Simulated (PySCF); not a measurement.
CH₅Si (SMILES C[SiH2-]), charge -1, singlet, at the geometry of the source list (in this run its highest filled SCF level lies above zero, so its values depend strongly on the basis, on diffuse functions most of all); DF-B3LYP/aug-cc-pVDZ in PySCF.

Input for PySCF:
```python
from pyscf import gto, scf, dft

mol = gto.M(
    atom='''
C     0.00000000    0.19874800   -0.78725300
Si    0.00000000    0.19874800    1.09291600
H     0.00000000   -0.82101400   -1.17915000
H    -0.88314000    0.70862900   -1.17915000
H     0.88314000    0.70862900   -1.17915000
H    -1.20484400   -0.49686900    1.61589500
H     1.20484400   -0.49686900    1.61589500
''',
    basis='aug-cc-pvdz',
    charge=-1,
    verbose=4,
)

mf = dft.RKS(mol)
mf.xc = 'b3lyp'
mf.diis_space = 2
mf = mf.density_fit(auxbasis='def2-universal-jkfit')
mf.kernel()
```

Task: Write the output that PySCF gives for this input, abridged.

Result: 
```
PySCF version 2.14.0

[INPUT] verbose = 4
[INPUT] num. atoms = 7
[INPUT] num. electrons = 26
[INPUT] charge = -1
[INPUT] spin (= nelec alpha-beta = 2S) = 0
[INPUT] symmetry False subgroup None
[INPUT] Mole.unit = angstrom
[INPUT] Symbol           X                Y                Z      unit          X                Y                Z       unit  Magmom
[...]
nuclear repulsion = 55.6378959245586
number of shells = 41
number of NR pGTOs = 140
number of NR cGTOs = 95
basis = aug-cc-pvdz
ecp = {}

******** <class 'pyscf.df.df_jk.DFRKS'> ********
method = DFRKS
initial guess = minao
damping factor = 0
level_shift factor = 0
DIIS = <class 'pyscf.scf.diis.CDIIS'>
diis_start_cycle = 1
diis_space = 2
diis_damp = 0
SCF conv_tol = 1e-09
SCF conv_tol_grad = None
SCF max_cycles = 50
direct_scf = False
XC library pyscf.dft.libxc version 7.1.2
    S. Lehtola, C. Steigemann, M. J. T. Oliveira, and M. A. L. Marques,  SoftwareX 7, 1–5 (2018)
XC functionals = b3lyp
    P. J. Stephens, F. J. Devlin, C. F. Chabalowski, and M. J. Frisch,  J. Phys. Chem. 98, 11623 (1994)
radial grids:
    Treutler-Ahlrichs [JCP 102, 346 (1995); DOI:10.1063/1.469408] (M4) radial grids

becke partition: Becke, JCP 88, 2547 (1988); DOI:10.1063/1.454033
pruning grids: <function nwchem_prune>
grids dens level: 3
symmetrized grids: False
atomic radii adjust function: <function treutler_atomic_radii_adjust>
small_rho_cutoff = 0
Set gradient conv threshold to 3.16228e-05
Initial guess from minao.
tot grids = 82344
******** <class 'pyscf.df.df.DF'> ********
auxbasis = def2-universal-jkfit
init E= -330.44049783598
[...]
cycle= 1 E= -330.527443088026  delta_E= -0.0869  |g|= 0.424  |ddm|= 3.06
[...]
cycle= 2 E= -330.328604501118  delta_E= 0.199  |g|= 0.751  |ddm|= 22.3
[...]
cycle= 3 E= -330.597094630047  delta_E= -0.268  |g|= 0.106  |ddm|=   22
[...]
cycle= 4 E= -330.598696855402  delta_E= -0.0016  |g|= 0.113  |ddm|= 0.755
[...]
cycle= 5 E= -330.602361848943  delta_E= -0.00366  |g|= 0.0446  |ddm|= 0.301
[...]
cycle= 6 E= -330.601988913545  delta_E= 0.000373  |g|= 0.05  |ddm|= 0.352
[...]
cycle= 7 E= -330.603011950536  delta_E= -0.00102  |g|= 0.0143  |ddm|= 0.198
[...]
cycle= 8 E= -330.602990031659  delta_E= 2.19e-05  |g|= 0.0179  |ddm|= 0.0626
[...]
cycle= 9 E= -330.603067598683  delta_E= -7.76e-05  |g|= 0.00523  |ddm|= 0.0255
[...]
cycle= 10 E= -330.603065503045  delta_E= 2.1e-06  |g|= 0.00549  |ddm|= 0.0381
[...]
cycle= 11 E= -330.60307862767  delta_E= -1.31e-05  |g|= 0.00184  |ddm|= 0.0249
[...]
cycle= 12 E= -330.603077830433  delta_E= 7.97e-07  |g|= 0.0024  |ddm|= 0.00596
[...]
cycle= 13 E= -330.603079417508  delta_E= -1.59e-06  |g|= 0.000639  |ddm|= 0.00634
[...]
cycle= 14 E= -330.603079417159  delta_E= 3.49e-10  |g|= 0.000688  |ddm|= 0.00547
[...]
cycle= 15 E= -330.603079591002  delta_E= -1.74e-07  |g|= 0.000252  |ddm|= 0.00192
[...]
cycle= 16 E= -330.603079574077  delta_E= 1.69e-08  |g|= 0.000307  |ddm|= 0.00128
[...]
cycle= 17 E= -330.603079607916  delta_E= -3.38e-08  |g|= 8.15e-05  |ddm|= 0.00126
[...]
cycle= 18 E= -330.603079607699  delta_E= 2.17e-10  |g|= 9.63e-05  |ddm|= 0.000406
[...]
cycle= 19 E= -330.603079610194  delta_E= -2.5e-09  |g|= 3.26e-05  |ddm|= 0.000128
[...]
cycle= 20 E= -330.603079610016  delta_E= 1.79e-10  |g|= 3.56e-05  |ddm|= 0.000259
[...]
cycle= 21 E= -330.603079610562  delta_E= -5.47e-10  |g|= 1.1e-05  |ddm|= 0.000157
[...]
Extra cycle  E= -330.603079610537  delta_E= 2.58e-11  |g|= 1.47e-05  |ddm|= 4.87e-05
converged SCF energy = -330.603079610537
```
